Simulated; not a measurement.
# HO (doublet): one geometry, many settings at distance O1–H2 = 1.371 Å

What do other methods and options give for HO (doublet) at this geometry, and how long do they take?

Method: the settings change from run to run; program: unnamed code, Gaussian basis.

18 further runs of the same task are left out: 14 that didn't finish, 4 set aside as unsound or not needed.

**1. The geometry**

The geometry derives from a PBE0/def2-TZVP stationary point (not a proven minimum). One bond is set to the value named and the two fragments are kept rigid.

2 atoms, charge 0, spin multiplicity 2.

Atoms are counted from 1 here; the program's logs count them from 0.

No contacts short enough for the rule that draws bonds.

**2. NEVPT2(3,3)/cc-pVDZ**

File in.yaml:

```yaml
crystal:
  periodic: [false, false, false]
  atoms:
    - {symbol: O, position_ang: [0.000000, 0.000000, 0.000000]}
    - {symbol: H, position_ang: [0.000000, 0.000000, 1.371000]}
basis:
  gaussian: {orbitals: cc-pVDZ}
magnetization: {spin_polarized: false, initial_magnetization: 1}
correlation: {method: sc_nevpt2, electrons: outside_noble_gas, active_space: {window: {electrons: 3, orbitals: 3}, states: [{multiplicity: 2, weights: [0.5, 1, 1, 1]}, {multiplicity: 4, weights: [1]}], root: 2}}
```

Launch:

```console
> dft run in.yaml --threads 1 --pin off --events-out ev --progress --plain --max-ram 2393MiB
```

The log of the run:

```text
Functional definition: HF
  name "HF"
  cite "Fock, Z. Phys. 61, 126 (1930) doi:10.1007/BF01340294"
  parent pbe
  exchange = exact_x
  correlation = 0
276 factors; integrals over basis functions are off by at most 2.2e-7 eV
mean field evaluation 1: about -2048.5521 eV, gradient 1.4e1 eV
mean field evaluation 2: about -2048.5522 eV, gradient 1.4e1 eV
mean field evaluation 4: about -2049.2687 eV, gradient 1.7e0 eV
mean field evaluation 8: about -2049.2874 eV, gradient 5.0e-5 eV
mean field evaluation 16: about -2049.2874 eV, gradient 2.0e-5 eV
mean field -2049.28741501 eV, -75.3099234448 hartree, gradient 1.5e-6 eV, S^2 0.750000; 2 other end points of the search recorded, 0 dependent functions left out
reference -2049.28741501 eV, -75.3099234448 hartree; 5, 4 occupied and 14, 15 virtual orbitals, 276 factors
state -2048.27821777 eV, -75.2728361302 hartree
state -2048.27821777 eV, -75.2728361302 hartree
state -2045.54009513 eV, -75.1722119791 hartree
state -2044.14859223 eV, -75.1210751909 hartree
state -2048.27821777 eV, -75.2728361302 hartree; corrected -2054.30662311 eV, -75.4943759404 hartree
state -2048.27821777 eV, -75.2728361302 hartree; corrected -2054.30662311 eV, -75.4943759404 hartree
state -2045.54009513 eV, -75.1722119791 hartree; corrected -2049.63672381 eV, -75.3227603063 hartree
state -2044.14859223 eV, -75.1210751909 hartree; corrected -2048.05114250 eV, -75.2644912680 hartree
state -2046.74502141 eV, -75.2164922033 hartree
state -2046.74502141 eV, -75.2164922033 hartree; corrected -2050.53302948 eV, -75.3556989323 hartree
an earlier search ended where averaged states of different weights were degenerate, so these states were given the mean of their weights and the orbitals were optimised with it
Total energy: -2049.63672381 eV, -75.3227603063 hartree
```

Wall time 0.21 s (1 thread of Arm Neoverse V1, shared host).


**3. MRCISD+Q(7,4)/cc-pVDZ**

File in.yaml:

```yaml
crystal:
  periodic: [false, false, false]
  atoms:
    - {symbol: O, position_ang: [0.000000, 0.000000, 0.000000]}
    - {symbol: H, position_ang: [0.000000, 0.000000, 1.371000]}
basis:
  gaussian: {orbitals: cc-pVDZ}
magnetization: {spin_polarized: false, initial_magnetization: 1}
correlation: {method: fic_mrcisd_q, electrons: valence, active_space: {window: {electrons: 7, orbitals: 4}}}
```

The command is unchanged.

The log of the run:

```text
Functional definition: HF
  name "HF"
  cite "Fock, Z. Phys. 61, 126 (1930) doi:10.1007/BF01340294"
  parent pbe
  exchange = exact_x
  correlation = 0
176 factors; integrals over basis functions are off by at most 8.3e-4 eV
mean field evaluation 1: about -2048.5521 eV, gradient 1.4e1 eV
mean field evaluation 2: about -2048.5522 eV, gradient 1.4e1 eV
mean field evaluation 4: about -2049.2687 eV, gradient 1.7e0 eV
mean field evaluation 8: about -2049.2874 eV, gradient 5.0e-5 eV
mean field evaluation 16: about -2049.2874 eV, gradient 2.0e-5 eV
mean field -2049.28741233 eV, -75.3099233463 hartree, gradient 1.4e-6 eV, S^2 0.750000; 2 other end points of the search recorded, 0 dependent functions left out
reference -2049.28741233 eV, -75.3099233463 hartree; 5, 4 occupied and 14, 15 virtual orbitals, 176 factors
state -2049.28741233 eV, -75.3099233463 hartree
contracted CI cycle   1: correlation 0.00000000 eV, 0.0000000000 hartree, residual 2.27e1 eV
contracted CI cycle   2: correlation -4.64931851 eV, -0.1708593039 hartree, residual 3.33e0 eV
contracted CI cycle   3: correlation -4.84906883 eV, -0.1781999927 hartree, residual 1.27e0 eV
contracted CI cycle   4: correlation -4.87587290 eV, -0.1791850242 hartree, residual 3.89e-1 eV
contracted CI cycle   5: correlation -4.87795511 eV, -0.1792615438 hartree, residual 1.02e-1 eV
contracted CI cycle   6: correlation -4.87809599 eV, -0.1792667210 hartree, residual 2.73e-2 eV
contracted CI cycle   7: correlation -4.87810604 eV, -0.1792670905 hartree, residual 6.52e-3 eV
contracted CI cycle   8: correlation -4.87810669 eV, -0.1792671143 hartree, residual 2.11e-3 eV
contracted CI cycle   9: correlation -4.87810675 eV, -0.1792671165 hartree, residual 6.15e-4 eV
state -2049.28741233 eV, -75.3099233463 hartree; corrected -2054.51256519 eV, -75.5019441721 hartree
Total energy: -2054.51256519 eV, -75.5019441721 hartree
```

Wall time 0.27 s (1 thread of Arm Neoverse V1, shared host).

From the report: 1 determinant; active occupations 2.00, 2.00, 2.00, 1.00.

**4. MP2 on ROHF/def2-SVP**

File in.yaml:

```yaml
crystal:
  periodic: [false, false, false]
  atoms:
    - {symbol: O, position_ang: [0.000000, 0.000000, 0.000000]}
    - {symbol: H, position_ang: [0.000000, 0.000000, 1.371000]}
basis:
  gaussian: {orbitals: def2-SVP}
magnetization: {spin_polarized: false, initial_magnetization: 1}
hamiltonian: {pseudopotentials: {relativity: none}}
correlation: {method: mp2, electrons: outside_noble_gas}
```

Same command.

The log of the run:

```text
Functional definition: HF
  name "HF"
  cite "Fock, Z. Phys. 61, 126 (1930) doi:10.1007/BF01340294"
  parent pbe
  exchange = exact_x
  correlation = 0
183 factors; integrals over basis functions are off by at most 1.7e-3 eV
mean field evaluation 1: about -2046.6043 eV, gradient 1.4e1 eV
mean field evaluation 2: about -2046.6044 eV, gradient 1.4e1 eV
mean field evaluation 4: about -2047.3369 eV, gradient 1.7e0 eV
mean field evaluation 8: about -2047.3553 eV, gradient 5.0e-5 eV
mean field evaluation 16: about -2047.3553 eV, gradient 2.0e-5 eV
mean field -2047.35531966 eV, -75.2389202503 hartree, gradient 1.5e-6 eV, S^2 0.750000; 2 other end points of the search recorded, 0 dependent functions left out
mean field evaluation 32: about -2047.6731 eV, gradient 1.3e-4 eV
mean field evaluation 64: about -2047.5614 eV, gradient 1.9e0 eV
1 core orbitals not correlated: weight in the atoms' cores, before any rotation towards them, 1.000 or more for the frozen orbitals, at most 0.000 for the correlated occupied ones
reference -2047.35531966 eV, -75.2389202503 hartree; 4, 3 occupied and 14, 15 virtual orbitals, 183 factors
second order -4.44741836 eV of doubles, -0.07795227 eV of singles
Total energy: -2051.88069029 eV, -75.4052245535 hartree
```

It took 0.12 s on 1 thread of Arm Neoverse V1, shared host.

**5. BCCD(T) on ROHF/cc-pVDZ**

File in.yaml:

```yaml
crystal:
  periodic: [false, false, false]
  atoms:
    - {symbol: O, position_ang: [0.000000, 0.000000, 0.000000]}
    - {symbol: H, position_ang: [0.000000, 0.000000, 1.371000]}
basis:
  gaussian: {orbitals: cc-pVDZ}
magnetization: {spin_polarized: false, initial_magnetization: 1}
hamiltonian: {pseudopotentials: {relativity: scalar}}
correlation: {method: bccd_t, electrons: valence, diis_vectors: 12}
```

Same command.

The log of the run:

```text
Functional definition: HF
  name "HF"
  cite "Fock, Z. Phys. 61, 126 (1930) doi:10.1007/BF01340294"
  parent pbe
  exchange = exact_x
  correlation = 0
176 factors; integrals over basis functions are off by at most 8.3e-4 eV
mean field evaluation 1: about -2049.8837 eV, gradient 1.4e1 eV
mean field evaluation 2: about -2049.8837 eV, gradient 1.4e1 eV
mean field evaluation 4: about -2050.6008 eV, gradient 1.7e0 eV
mean field evaluation 8: about -2050.6195 eV, gradient 5.0e-5 eV
mean field evaluation 16: about -2050.6180 eV, gradient 5.3e-1 eV
mean field evaluation 32: about -2050.6195 eV, gradient 2.8e-3 eV
mean field evaluation 64: about -2047.4056 eV, gradient 5.3e-4 eV
mean field -2050.61950649 eV, -75.3588769036 hartree, gradient 1.5e-6 eV, S^2 0.750000; 3 other end points of the search recorded, 0 dependent functions left out
mean field evaluation 96: about -2050.8992 eV, gradient 1.7e0 eV
determinant -2050.61950649 eV, -75.3588769036 hartree, with singles and doubles -2055.69689445 eV, -75.5454674698 hartree
determinant -2047.40558033 eV, -75.2407672957 hartree, with singles and doubles -2051.97927759 eV, -75.4088475698 hartree
1 core orbitals not correlated: weight in the atoms' cores, before any rotation towards them, 1.000 or more for the frozen orbitals, at most 0.000 for the correlated occupied ones
reference -2050.61950649 eV, -75.3588769036 hartree; 4, 3 occupied and 14, 15 virtual orbitals, 176 factors
second order -4.46426241 eV of doubles, -0.07685790 eV of singles
cycle   1  -5.07661761 eV  change    7.7e-4 eV  update   6.7e-3
cycle   2  -5.07638856 eV  change    2.3e-4 eV  update   3.2e-3
cycle   3  -5.07654678 eV  change   -1.6e-4 eV  update   2.3e-3
cycle   4  -5.07540494 eV  change    1.1e-3 eV  update   1.0e-3
cycle   5  -5.07589325 eV  change   -4.9e-4 eV  update   3.5e-4
cycle   6  -5.07597480 eV  change   -8.2e-5 eV  update   1.0e-4
cycle   7  -5.07600213 eV  change   -2.7e-5 eV  update   4.4e-5
cycle   8  -5.07597417 eV  change    2.8e-5 eV  update   2.7e-5
cycle   9  -5.07594455 eV  change    3.0e-5 eV  update   1.4e-5
cycle  10  -5.07593451 eV  change    1.0e-5 eV  update   3.8e-6
cycle  11  -5.07593297 eV  change    1.5e-6 eV  update   8.1e-7
perturbative correction -0.09188727 eV, -0.0033767949 hartree
Total energy: -2055.78732673 eV, -75.5487907946 hartree
Relativity: scalar
```

Wall time 0.6 s (1 thread of Arm Neoverse V1, shared host).

From the report: correlation -5.1678 eV; largest double amplitude 0.14.

**6. HF/cc-pVDZ**

File in.yaml:

```yaml
crystal:
  periodic: [false, false, false]
  atoms:
    - {symbol: O, position_ang: [0.000000, 0.000000, 0.000000]}
    - {symbol: H, position_ang: [0.000000, 0.000000, 1.371000]}
basis:
  gaussian: {orbitals: cc-pVDZ, fitting: {mean_field: def2-universal-jkfit}}
magnetization: {spin_polarized: false, initial_magnetization: 1}
hamiltonian: {xc: hf}
scf: {lower_state_search: full}
output: {forces: true, orbitals: {seedname: orbitals}}
```

Same command.

The log of the run:

```text
Functional definition: HF
  name "HF"
  cite "Fock, Z. Phys. 61, 126 (1930) doi:10.1007/BF01340294"
  parent pbe
  exchange = exact_x
  correlation = 0
95 factors; integrals over basis functions are off by at most 5.4e-1 eV
mean field evaluation 1: about -2048.5522 eV, gradient 1.4e1 eV
mean field evaluation 2: about -2049.1467 eV, gradient 7.4e0 eV
mean field evaluation 4: about -2049.2859 eV, gradient 5.3e-1 eV
mean field evaluation 8: about -2049.1467 eV, gradient 7.4e0 eV
mean field evaluation 16: about -2043.5673 eV, gradient 1.7e-4 eV
mean field evaluation 32: about -2034.2907 eV, gradient 7.4e1 eV
mean field -2049.28733507 eV, -75.3099205070 hartree, gradient 5.0e-5 eV, S^2 0.750000; 4 other end points of the search recorded, 0 dependent functions left out
the calculation of the forces begins
reference -2049.28733507 eV, -75.3099205070 hartree; 5, 4 occupied and 14, 15 virtual orbitals, 95 factors
Total energy: -2049.28733507 eV, -75.3099205070 hartree
Atom 0 at     0.000000     0.000000     0.000000 Å, force    -0.000000     0.000000     6.981796 eV/Å
Atom 1 at     0.000000     0.000000     1.371000 Å, force     0.000000    -0.000000    -6.981796 eV/Å
Dipole moment:    -0.000000     0.000000     0.411785 e Å
```

Run time: 0.09 s. Hardware: 1 thread of Arm Neoverse V1, shared host.

(Part 1 of 2 ends here.)
